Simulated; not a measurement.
Results of PBE (plane waves, PAW) for chalcopyrite AgAlSe₂.

Settings: plane-wave cutoff 520 eV, 8×8×8 k mesh, Fermi–Dirac smearing 0.01 eV, no spin polarisation, scalar-relativistic PAW data made under PBE.

Shape and atoms are relaxed at each volume.

The direct gap at Γ against volume; x = 100 ln(V/25.265 Å³). One gap is withheld.

```
V (Å³/atom)      x  gap (eV)
-----------  -----  --------
24.255       -4.08         ?
24.760       -2.02     1.162
25.265        0.00     1.104
25.771        1.98     1.050
26.276        3.92     1.001
```

**Question.** Fit a straight line to the rows shown, give the volume deformation potential and predict the withheld gap.

**Answer.** Means of the 4 rows: x̄ = 0.970, ȳ = 1.0793 eV. Σ(x − x̄)(y − ȳ) = -0.5318 and Σ(x − x̄)² = 19.604, so the slope is -0.0271 eV per unit of x, and dE_g/d ln V = -2.7 eV. At x = -4.08: 1.0793 + (-0.0271) × (-4.08 − (0.970)) = 1.216 eV. The run gives 1.223 eV, 0.007 eV above the line, as the curve bends the same way over all rows.

Measured, for comparison: band gap 2.55 eV (temperature not stated, no zero-point or thermal correction, direct or pseudo-direct at Γ; as tabulated in Ghosh et al. (2024), arXiv:2401.16805).

Spin–orbit coupling is not included.

Note: the volume lies 6 % above that of the published cell; the bulk modulus comes from volumes at which shape and atoms were relaxed.
